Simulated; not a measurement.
**C5H8: one molecule under many settings**

Aim: run C5H8 under a spread of inputs, and see what each costs and gives.

Method: the settings change from run to run; program: unnamed code, Gaussian basis.

## (1) The geometry

An earlier PBE0-D4/def2-TZVP relaxation fixed the geometry.

SMILES `C=C=CCC`, 13 atoms, charge 0, spin multiplicity 1.

Atoms are counted from 1 here; the program's logs count them from 0.

Bond lengths: C1–C2 1.301 Å, C1–H6 1.086 Å, C1–H7 1.086 Å, C2–C3 1.301 Å, C3–C4 1.501 Å, C3–H8 1.090 Å, C4–C5 1.523 Å, C4–H9 1.092 Å, C4–H10 1.096 Å, C5–H11 1.093 Å, C5–H12 1.092 Å, C5–H13 1.092 Å. Angles: C2–C1–H6 121.3°, C2–C1–H7 121.3°, H6–C1–H7 117.4°, C1–C2–C3 179.5°, C2–C3–C4 124.8°, C2–C3–H8 118.1°, C4–C3–H8 117.0°, C3–C4–C5 112.3°, C3–C4–H9 109.3°, C3–C4–H10 108.8°, C5–C4–H9 110.3°, C5–C4–H10 109.3°, H9–C4–H10 106.8°, C4–C5–H11 111.1°, C4–C5–H12 110.9°, C4–C5–H13 111.0°, H11–C5–H12 107.7°, H11–C5–H13 107.8° and more.

## (2) B3LYP/aug-cc-pVTZ

Options: charge -1, multiplicity 2, the search for lower states set to light.

The input, in.yaml:

```yaml
crystal:
  periodic: [false, false, false]
  atoms:
    - {symbol: C, position_ang: [-0.968516, 1.939528, 1.694393]}
    - {symbol: C, position_ang: [-0.355588, 0.895751, 1.218121]}
    - {symbol: C, position_ang: [0.260775, -0.142523, 0.733550]}
    - {symbol: C, position_ang: [0.766452, -0.259703, -0.674989]}
    - {symbol: C, position_ang: [0.108723, -1.406993, -1.430620]}
    - {symbol: H, position_ang: [-2.047752, 2.037947, 1.630815]}
    - {symbol: H, position_ang: [-0.421190, 2.744702, 2.174584]}
    - {symbol: H, position_ang: [0.410595, -1.001953, 1.386345]}
    - {symbol: H, position_ang: [0.598284, 0.684536, -1.197935]}
    - {symbol: H, position_ang: [1.850925, -0.417919, -0.648662]}
    - {symbol: H, position_ang: [0.270402, -2.359823, -0.919605]}
    - {symbol: H, position_ang: [-0.969518, -1.252431, -1.511108]}
    - {symbol: H, position_ang: [0.516808, -1.495816, -2.440091]}
basis:
  gaussian: {orbitals: aug-cc-pVTZ}
total_charge: -1
magnetization: {spin_polarized: true, initial_magnetization: 1}
hamiltonian: {xc: {name: B3LYP}}
scf: {lower_state_search: light}
output: {forces: true}
```

The run is started by

```
dft run in.yaml --threads 4 --pin off --events-out ev --progress --plain --max-ram 10444MiB
```

What it wrote, shortened:

```text
Functional definition: B3LYP
  name "B3LYP"
  cite "Stephens, Devlin, Chabalowski & Frisch, J. Phys. Chem. 98, 11623 (1994) doi:10.1021/j100096a001"
  cite "Becke, Phys. Rev. A 38, 3098 (1988) doi:10.1103/PhysRevA.38.3098"
  cite "Lee, Yang & Parr, Phys. Rev. B 37, 785 (1988) doi:10.1103/PhysRevB.37.785"
  cite "Vosko, Wilk & Nusair, Can. J. Phys. 58, 1200 (1980) doi:10.1139/p80-159"
[...]
1497 factors; their error is unknown
[...]
mean field -5315.80864759 eV, -195.3523646143 hartree, gradient 1.3e-6 eV, S^2 0.750051; 10 other end points of the search recorded, 0 dependent functions left out
[...]
reference -5315.80885867 eV, -195.3523723716 hartree; 20, 19 occupied and 394, 395 virtual orbitals, 1497 factors
Total energy: -5315.80885867 eV, -195.3523723716 hartree
Atom 0 at    -0.968516     1.939528     1.694393 Å, force    -0.048552     0.142450     0.110771 eV/Å
Atom 1 at    -0.355588     0.895751     1.218121 Å, force     0.137781    -0.079792    -0.037167 eV/Å
Atom 2 at     0.260775    -0.142523     0.733550 Å, force    -0.098261     0.038707     0.189205 eV/Å
Atom 3 at     0.766452    -0.259703    -0.674989 Å, force     0.137471     0.128514    -0.045838 eV/Å
Atom 4 at     0.108723    -1.406993    -1.430620 Å, force    -0.096761    -0.165688    -0.115974 eV/Å
Atom 5 at    -2.047752     2.037947     1.630815 Å, force    -0.038867     0.034728     0.031894 eV/Å
Atom 6 at    -0.421190     2.744702     2.174584 Å, force    -0.065320    -0.012773    -0.027547 eV/Å
Atom 7 at     0.410595    -1.001953     1.386345 Å, force     0.013390     0.012409    -0.038265 eV/Å
Atom 8 at     0.598284     0.684536    -1.197935 Å, force     0.025335    -0.058570     0.025069 eV/Å
Atom 9 at     1.850925    -0.417919    -0.648662 Å, force     0.008738    -0.018342    -0.025883 eV/Å
Atom 10 at     0.270402    -2.359823    -0.919605 Å, force     0.003587     0.009095    -0.033547 eV/Å
Atom 11 at    -0.969518    -1.252431    -1.511108 Å, force     0.013283    -0.006875    -0.009218 eV/Å
Atom 12 at     0.516808    -1.495816    -2.440091 Å, force     0.008176    -0.023865    -0.023500 eV/Å
Dipole moment:    -0.048577     0.193946     0.214927 e Å
```

Run time: 2.4 min. Hardware: 4 threads of Arm Neoverse V2, shared host; peak memory 3.1 GiB.

Largest force 0.224 eV/Å, ⟨S²⟩ 0.750.

## (3) wB97X-V/def2-mTZVP

Options: charge +1, multiplicity 2, high accuracy.

in.yaml, as its differences from that of step 2:

```diff
@@ -17,7 +17,6 @@
 basis:
-  gaussian: {orbitals: aug-cc-pVTZ}
-total_charge: -1
+  gaussian: {orbitals: def2-mTZVP}
+total_charge: 1
 magnetization: {spin_polarized: true, initial_magnetization: 1}
-hamiltonian: {xc: {name: B3LYP}}
-scf: {lower_state_search: light}
-output: {forces: true}
+hamiltonian: {xc: {name: wB97X-V}}
+accuracy: high
```

The command is unchanged.

What it wrote, shortened:

```text
Functional definition: wB97X-V
  name "wB97X-V"
  cite "Mardirossian & Head-Gordon, Phys. Chem. Chem. Phys. 16, 9904 (2014) doi:10.1039/C3CP54374A"
  cite "Becke, J. Chem. Phys. 107, 8554 (1997) doi:10.1063/1.475007"
  cite "Vydrov & Van Voorhis, J. Chem. Phys. 133, 244103 (2010) doi:10.1063/1.3521275"
[...]
      + integral(e_c_pw_opposite_spin*poly(b97_u_opposite, cos0, cos1)) + vv10(b, c)
2568 factors; integrals over basis functions are off by at most 5.5e-9 eV
479 factors; integrals over basis functions are off by at most 2.2e-9 eV
[...]
mean field -5304.38901405 eV, -194.9327008223 hartree, gradient 7.1e-8 eV, S^2 0.753330; 2 other end points of the search recorded, 0 dependent functions left out
reference -5304.38901384 eV, -194.9327008145 hartree; 19, 18 occupied and 100, 101 virtual orbitals, 2568 factors
Total energy: -5304.38901384 eV, -194.9327008145 hartree
```

Wall time 70 s (4 threads of Arm Neoverse V2, shared host); peak memory 1.1 GiB.

⟨S²⟩ 0.753.

## (4) PBE0-DH/def2-TZVP

This run has density fitting with cc-pVTZ-jkfit, a grid of angular degree 11.

in.yaml, as its differences from that of step 3:

```diff
@@ -17,6 +17,4 @@
 basis:
-  gaussian: {orbitals: def2-mTZVP}
-total_charge: 1
-magnetization: {spin_polarized: true, initial_magnetization: 1}
-hamiltonian: {xc: {name: wB97X-V}}
-accuracy: high
+  gaussian: {orbitals: def2-TZVP, fitting: {mean_field: cc-pVTZ-jkfit}, final_grid: {core_spheres: 5, valence_spheres: 4, degree: 11}}
+hamiltonian: {xc: {name: PBE0-DH}}
+output: {forces: true}
```

The command is unchanged.

What it wrote, shortened:

```text
Functional definition: PBE0-DH
  name "PBE0-DH"
  cite "Brémond & Adamo, J. Chem. Phys. 135, 024106 (2011) doi:10.1063/1.3604569"
  cite "Perdew, Burke & Ernzerhof, Phys. Rev. Lett. 77, 3865 (1996) doi:10.1103/PhysRevLett.77.3865"
[...]
635 factors; integrals over basis functions are off by at most 3.7e-1 eV
[...]
mean field -5305.98226250 eV, -194.9912516229 hartree, gradient 7.1e-6 eV, S^2 0.000000; 0 other end points of the search recorded, 0 dependent functions left out
5 core orbitals not correlated: weight in the atoms' cores, before any rotation towards them, 1.000 or more for the frozen orbitals, at most 0.000 for the correlated occupied ones
reference -5305.98227056 eV, -194.9912519192 hartree; 14, 14 occupied and 184, 184 virtual orbitals, 635 factors
second order -26.94239317 eV of doubles, -0.00000000 eV of singles
[...]
Atom 3 at     0.766452    -0.259703    -0.674989 Å, force     0.143463     0.196520    -0.117932 eV/Å
Atom 4 at     0.108723    -1.406993    -1.430620 Å, force    -0.017579    -0.127643    -0.062451 eV/Å
Atom 5 at    -2.047752     2.037947     1.630815 Å, force     0.108377    -0.046519    -0.009133 eV/Å
Atom 6 at    -0.421190     2.744702     2.174584 Å, force    -0.035938    -0.077226    -0.069248 eV/Å
Atom 7 at     0.410595    -1.001953     1.386345 Å, force    -0.008632     0.077600    -0.093178 eV/Å
Atom 8 at     0.598284     0.684536    -1.197935 Å, force     0.003757    -0.141339     0.063810 eV/Å
Atom 9 at     1.850925    -0.417919    -0.648662 Å, force    -0.132103     0.006257     0.021669 eV/Å
Atom 10 at     0.270402    -2.359823    -0.919605 Å, force    -0.026092     0.157471    -0.005899 eV/Å
Atom 11 at    -0.969518    -1.252431    -1.511108 Å, force     0.104445    -0.006648     0.028420 eV/Å
Atom 12 at     0.516808    -1.495816    -2.440091 Å, force    -0.043172     0.012261     0.097275 eV/Å
Dipole moment:     0.039869    -0.047611    -0.076540 e Å
```

Wall time 2.7 s (4 threads of Arm Neoverse V2, shared host); peak memory 0.51 GiB.

Largest force 0.270 eV/Å, dipole 0.47 D.

## (5) r2SCAN50/def2-TZVPD

Set apart from the defaults: finite nuclei, D4 dispersion, the search for lower states set to full.

in.yaml, as its differences from that of step 4:

```diff
@@ -17,4 +17,5 @@
 basis:
-  gaussian: {orbitals: def2-TZVP, fitting: {mean_field: cc-pVTZ-jkfit}, final_grid: {core_spheres: 5, valence_spheres: 4, degree: 11}}
-hamiltonian: {xc: {name: PBE0-DH}}
+  gaussian: {orbitals: def2-TZVPD, nuclear_model: gaussian}
+hamiltonian: {xc: {name: r2SCAN50}, dispersion: d4}
+scf: {lower_state_search: full}
 output: {forces: true}
```

The command is unchanged.

What it wrote, shortened:

```text
Functional definition: r2SCAN50
  name "r2SCAN50"
  cite "Bursch, Neugebauer, Ehlert & Grimme, J. Chem. Phys. 156, 134105 (2022) doi:10.1063/5.0086040"
  cite "Furness, Kaplan, Ning, Perdew & Sun, J. Phys. Chem. Lett. 11, 8208 (2020) doi:10.1021/acs.jpclett.0c02405"
  cite "Furness, Kaplan, Ning, Perdew & Sun, J. Phys. Chem. Lett. 11, 9248 (2020) doi:10.1021/acs.jpclett.0c03077"
  parent r2scan
[...]
1553 factors; their error is unknown
[...]
mean field -5311.51464497 eV, -195.1945629287 hartree, gradient 4.7e-5 eV, S^2 0.000000; 0 other end points of the search recorded, 0 dependent functions left out
[...]
reference -5311.51465342 eV, -195.1945632393 hartree; 19, 19 occupied and 238, 238 virtual orbitals, 1553 factors
Total energy: -5311.58723260 eV, -195.1972304751 hartree
Atom 0 at    -0.968516     1.939528     1.694393 Å, force     0.129742    -0.220151    -0.094795 eV/Å
[...]
Atom 3 at     0.766452    -0.259703    -0.674989 Å, force     0.061027     0.070847    -0.056571 eV/Å
Atom 4 at     0.108723    -1.406993    -1.430620 Å, force    -0.034524    -0.042458    -0.014950 eV/Å
Atom 5 at    -2.047752     2.037947     1.630815 Å, force     0.336376    -0.065701     0.001243 eV/Å
Atom 6 at    -0.421190     2.744702     2.174584 Å, force    -0.137659    -0.269704    -0.156975 eV/Å
Atom 7 at     0.410595    -1.001953     1.386345 Å, force    -0.059871     0.276188    -0.182025 eV/Å
Atom 8 at     0.598284     0.684536    -1.197935 Å, force     0.036979    -0.275154     0.152909 eV/Å
Atom 9 at     1.850925    -0.417919    -0.648662 Å, force    -0.320618     0.038881     0.001690 eV/Å
Atom 10 at     0.270402    -2.359823    -0.919605 Å, force    -0.037886     0.276218    -0.132910 eV/Å
Atom 11 at    -0.969518    -1.252431    -1.511108 Å, force     0.308426    -0.033737     0.030098 eV/Å
Atom 12 at     0.516808    -1.495816    -2.440091 Å, force    -0.109712     0.034270     0.293062 eV/Å
Dipole moment:     0.040188    -0.049378    -0.080207 e Å
```

Wall time 8 s (4 threads of Arm Neoverse V2, shared host); peak memory 0.77 GiB.

Largest force 0.344 eV/Å, dipole 0.49 D.

## (6) r2SCAN50/def2-SVPD

Options: D4 dispersion, the search for lower states set to light.

in.yaml, as its differences from that of step 5:

```diff
@@ -17,5 +17,5 @@
 basis:
-  gaussian: {orbitals: def2-TZVPD, nuclear_model: gaussian}
+  gaussian: {orbitals: def2-SVPD}
 hamiltonian: {xc: {name: r2SCAN50}, dispersion: d4}
-scf: {lower_state_search: full}
+scf: {lower_state_search: light}
 output: {forces: true}
```

Launched as before.

What it wrote, shortened:

```text
Functional definition: r2SCAN50
  name "r2SCAN50"
  cite "Bursch, Neugebauer, Ehlert & Grimme, J. Chem. Phys. 156, 134105 (2022) doi:10.1063/5.0086040"
  cite "Furness, Kaplan, Ning, Perdew & Sun, J. Phys. Chem. Lett. 11, 8208 (2020) doi:10.1021/acs.jpclett.0c02405"
  cite "Furness, Kaplan, Ning, Perdew & Sun, J. Phys. Chem. Lett. 11, 9248 (2020) doi:10.1021/acs.jpclett.0c03077"
  parent r2scan
[...]
1644 factors; integrals over basis functions are off by at most 1.1e-3 eV
[...]
mean field -5305.88941793 eV, -194.9878396479 hartree, gradient 2.1e-5 eV, S^2 0.000000; 0 other end points of the search recorded, 0 dependent functions left out
[...]
reference -5305.88942613 eV, -194.9878399493 hartree; 19, 19 occupied and 145, 145 virtual orbitals, 1644 factors
Total energy: -5305.96200531 eV, -194.9905071851 hartree
[...]
Atom 3 at     0.766452    -0.259703    -0.674989 Å, force    -0.076296    -0.105282    -0.023503 eV/Å
Atom 4 at     0.108723    -1.406993    -1.430620 Å, force     0.054723     0.098736     0.055577 eV/Å
Atom 5 at    -2.047752     2.037947     1.630815 Å, force     0.038924    -0.036477    -0.015032 eV/Å
Atom 6 at    -0.421190     2.744702     2.174584 Å, force     0.011746    -0.047119    -0.024157 eV/Å
Atom 7 at     0.410595    -1.001953     1.386345 Å, force    -0.025054     0.054105    -0.007026 eV/Å
Atom 8 at     0.598284     0.684536    -1.197935 Å, force     0.011053    -0.072140     0.045240 eV/Å
Atom 9 at     1.850925    -0.417919    -0.648662 Å, force    -0.091809     0.018518     0.004022 eV/Å
Atom 10 at     0.270402    -2.359823    -0.919605 Å, force    -0.004136     0.069875    -0.029841 eV/Å
Atom 11 at    -0.969518    -1.252431    -1.511108 Å, force     0.077402    -0.004640     0.010559 eV/Å
Atom 12 at     0.516808    -1.495816    -2.440091 Å, force    -0.026603     0.010990     0.076373 eV/Å
Dipole moment:     0.038258    -0.047706    -0.076027 e Å
```

Wall time 3.8 s (4 threads of Arm Neoverse V2, shared host).

Largest force 0.132 eV/Å, dipole 0.47 D.

## (7) SVWN5/x2c-TZVPPall

in.yaml, as its differences from that of step 6:

```diff
@@ -17,5 +17,4 @@
 basis:
-  gaussian: {orbitals: def2-SVPD}
-hamiltonian: {xc: {name: r2SCAN50}, dispersion: d4}
-scf: {lower_state_search: light}
+  gaussian: {orbitals: x2c-TZVPPall}
+hamiltonian: {xc: {name: SVWN5}}
 output: {forces: true}
```

Same command.

What it wrote, shortened:

```text
Functional definition: SVWN5
  name "SVWN5"
  cite "Dirac, Proc. Camb. Phil. Soc. 26, 376 (1930) doi:10.1017/S0305004100016108"
  cite "Slater, Phys. Rev. 81, 385 (1951) doi:10.1103/PhysRev.81.385"
  cite "Vosko, Wilk & Nusair, Can. J. Phys. 58, 1200 (1980) doi:10.1139/p80-159"
[...]
1372 factors; their error is unknown
[...]
mean field -5267.78759211 eV, -193.5876233755 hartree, gradient 9.6e-6 eV, S^2 0.000000; 0 other end points of the search recorded, 0 dependent functions left out
[...]
reference -5267.78763516 eV, -193.5876249574 hartree; 19, 19 occupied and 248, 248 virtual orbitals, 1372 factors
Total energy: -5267.78763516 eV, -193.5876249574 hartree
Relativity: scalar
Atom 0 at    -0.968516     1.939528     1.694393 Å, force     0.168208    -0.284193    -0.129188 eV/Å
Atom 1 at    -0.355588     0.895751     1.218121 Å, force    -0.016303     0.027760    -0.003063 eV/Å
[...]
Atom 3 at     0.766452    -0.259703    -0.674989 Å, force    -0.414649    -0.370093     0.253332 eV/Å
Atom 4 at     0.108723    -1.406993    -1.430620 Å, force     0.237708     0.397063     0.267959 eV/Å
Atom 5 at    -2.047752     2.037947     1.630815 Å, force    -0.318982     0.035163    -0.018686 eV/Å
Atom 6 at    -0.421190     2.744702     2.174584 Å, force     0.158016     0.242507     0.143878 eV/Å
Atom 7 at     0.410595    -1.001953     1.386345 Å, force     0.051825    -0.280339     0.175184 eV/Å
Atom 8 at     0.598284     0.684536    -1.197935 Å, force    -0.048759     0.263416    -0.123269 eV/Å
Atom 9 at     1.850925    -0.417919    -0.648662 Å, force     0.272286    -0.040627     0.007822 eV/Å
Atom 10 at     0.270402    -2.359823    -0.919605 Å, force     0.039015    -0.231055     0.137808 eV/Å
Atom 11 at    -0.969518    -1.252431    -1.511108 Å, force    -0.266199     0.042543    -0.009520 eV/Å
Atom 12 at     0.516808    -1.495816    -2.440091 Å, force     0.097337    -0.025525    -0.244507 eV/Å
Dipole moment:     0.039965    -0.047793    -0.080024 e Å
```

Run time: 1.9 s. Hardware: 4 threads of Arm Neoverse V2, shared host.

Largest force 0.611 eV/Å, dipole 0.49 D.

## (8) r2SCANh/6-31G*

Set apart from the defaults: D3(BJ) dispersion.

in.yaml, as its differences from that of step 7:

```diff
@@ -17,4 +17,3 @@
 basis:
-  gaussian: {orbitals: x2c-TZVPPall}
-hamiltonian: {xc: {name: SVWN5}}
-output: {forces: true}
+  gaussian: {orbitals: "6-31G*"}
+hamiltonian: {xc: {name: r2SCANh}, dispersion: d3bj}
```

Launched as before.

What it wrote, shortened:

```text
Warning: the engine holds no damping parameters fitted to this dispersion correction and functional, so the run takes those fitted to r2scanh beside the three-body term, which d3bj leaves out (hamiltonian.dispersion, under Limitations)
Functional definition: r2SCANh
  name "r2SCANh"
  cite "Bursch, Neugebauer, Ehlert & Grimme, J. Chem. Phys. 156, 134105 (2022) doi:10.1063/5.0086040"
  cite "Furness, Kaplan, Ning, Perdew & Sun, J. Phys. Chem. Lett. 11, 8208 (2020) doi:10.1021/acs.jpclett.0c02405"
  cite "Furness, Kaplan, Ning, Perdew & Sun, J. Phys. Chem. Lett. 11, 9248 (2020) doi:10.1021/acs.jpclett.0c03077"
  parent r2scan
[...]
1179 factors; their error is unknown
[...]
mean field -5310.11250274 eV, -195.1430351521 hartree, gradient 1.3e-5 eV, S^2 0.000000; 0 other end points of the search recorded, 0 dependent functions left out
reference -5310.11250970 eV, -195.1430354081 hartree; 19, 19 occupied and 72, 72 virtual orbitals, 1179 factors
Total energy: -5310.18332747 eV, -195.1456379130 hartree
```

It took 1.6 s on 4 threads of Arm Neoverse V2, shared host.

## (9) PBE0-DH/def2-mTZVP

in.yaml, as its differences from that of step 8:

```diff
@@ -17,3 +17,3 @@
 basis:
-  gaussian: {orbitals: "6-31G*"}
-hamiltonian: {xc: {name: r2SCANh}, dispersion: d3bj}
+  gaussian: {orbitals: def2-mTZVP}
+hamiltonian: {xc: {name: PBE0-DH}}
```

Same command.

What it wrote, shortened:

```text
Functional definition: PBE0-DH
  name "PBE0-DH"
  cite "Brémond & Adamo, J. Chem. Phys. 135, 024106 (2011) doi:10.1063/1.3604569"
  cite "Perdew, Burke & Ernzerhof, Phys. Rev. Lett. 77, 3865 (1996) doi:10.1103/PhysRevLett.77.3865"
[...]
1169 factors; integrals over basis functions are off by at most 1.2e-3 eV
[...]
mean field -5305.44890656 eV, -194.9716511536 hartree, gradient 2.5e-6 eV, S^2 0.000000; 0 other end points of the search recorded, 0 dependent functions left out
5 core orbitals not correlated: weight in the atoms' cores, before any rotation towards them, 1.000 or more for the frozen orbitals, at most 0.000 for the correlated occupied ones
reference -5305.44892926 eV, -194.9716519880 hartree; 14, 14 occupied and 100, 100 virtual orbitals, 1169 factors
second order -22.50022227 eV of doubles, -0.00000000 eV of singles
Total energy: -5308.26145705 eV, -195.0750104777 hartree
```

Run time: 1.6 s. Hardware: 4 threads of Arm Neoverse V2, shared host.

## (10) wB97X/def2-SVPD

in.yaml, as its differences from that of step 9:

```diff
@@ -17,3 +17,4 @@
 basis:
-  gaussian: {orbitals: def2-mTZVP}
-hamiltonian: {xc: {name: PBE0-DH}}
+  gaussian: {orbitals: def2-SVPD}
+hamiltonian: {xc: {name: wB97X}}
+output: {forces: true}
```

Same command.

What it wrote, shortened:

```text
Functional definition: wB97X
  name "wB97X"
  cite "Chai & Head-Gordon, J. Chem. Phys. 128, 084106 (2008) doi:10.1063/1.2834918"
  cite "Becke, J. Chem. Phys. 107, 8554 (1997) doi:10.1063/1.475007"
[...]
  # The coefficients of nought are those of the uniform gas.
[...]
      + exact_x_lr(omega)
[...]
      + integral(e_c_pw_opposite_spin*poly(b97_u_opposite, 1, cos1, cos2, cos3, cos4))
1357 factors; their error is unknown
544 factors; integrals over basis functions are off by at most 5.0e-6 eV
[...]
mean field -5308.81479410 eV, -195.0953452392 hartree, gradient 2.5e-5 eV, S^2 0.000000; 0 other end points of the search recorded, 0 dependent functions left out
[...]
reference -5308.81475686 eV, -195.0953438706 hartree; 19, 19 occupied and 145, 145 virtual orbitals, 1357 factors
Total energy: -5308.81475686 eV, -195.0953438706 hartree
[...]
Atom 3 at     0.766452    -0.259703    -0.674989 Å, force    -0.030196    -0.118231    -0.040226 eV/Å
Atom 4 at     0.108723    -1.406993    -1.430620 Å, force     0.057699     0.081025     0.011332 eV/Å
Atom 5 at    -2.047752     2.037947     1.630815 Å, force    -0.275665    -0.001546    -0.030199 eV/Å
Atom 6 at    -0.421190     2.744702     2.174584 Å, force     0.165241     0.191211     0.117756 eV/Å
Atom 7 at     0.410595    -1.001953     1.386345 Å, force     0.024054    -0.201328     0.177001 eV/Å
Atom 8 at     0.598284     0.684536    -1.197935 Å, force    -0.032982     0.211613    -0.116781 eV/Å
Atom 9 at     1.850925    -0.417919    -0.648662 Å, force     0.209720    -0.016937     0.002790 eV/Å
Atom 10 at     0.270402    -2.359823    -0.919605 Å, force     0.041773    -0.212600     0.117505 eV/Å
Atom 11 at    -0.969518    -1.252431    -1.511108 Å, force    -0.242804     0.037052    -0.015924 eV/Å
Atom 12 at     0.516808    -1.495816    -2.440091 Å, force     0.082790    -0.023691    -0.218382 eV/Å
Dipole moment:     0.037931    -0.045109    -0.072360 e Å
```

Wall time 5 s (4 threads of Arm Neoverse V2, shared host); peak memory 0.51 GiB.

Largest force 0.389 eV/Å, dipole 0.45 D.

## (11) The runs in one table

```tsv
level	charge	multiplicity	geometry	functions	energy (eV)	time
B3LYP/aug-cc-pVTZ	-1	2	relaxed	414	-5315.809	2.4 min
wB97X-V/def2-mTZVP	1	2	relaxed	119	-5304.389	70 s
PBE0-DH/def2-TZVP	0	1	relaxed	203	-5309.350	2.7 s
r2SCAN50/def2-TZVPD	0	1	relaxed	257	-5311.587	8 s
r2SCAN50/def2-SVPD	0	1	relaxed	164	-5305.962	3.8 s
SVWN5/x2c-TZVPPall	0	1	relaxed	267	-5267.788	1.9 s
r2SCANh/6-31G*	0	1	relaxed	86	-5310.183	1.6 s
PBE0-DH/def2-mTZVP	0	1	relaxed	119	-5308.261	1.6 s
wB97X/def2-SVPD	0	1	relaxed	164	-5308.815	5 s
```

## (12) Summary of results

```
                                         quantity                       value
                                             runs                           9
                                         quickest       r2SCANh/6-31G*, 1.6 s
                                          slowest  B3LYP/aug-cc-pVTZ, 2.4 min
spread of total energies, same state and geometry                     43.8 eV
                  dipole, same state and geometry              0.45 to 0.49 D
```

B3LYP/aug-cc-pVTZ took 91 times as long as r2SCANh/6-31G*. The totals spread over 44 eV; they can't be compared across methods or bases. At the PBE0-D4/def2-TZVP geometry and in the same state, other levels leave forces up to 0.61 eV/Å (SVWN5/x2c-TZVPPall). The dipole changes by 10 % between the lowest and highest value.
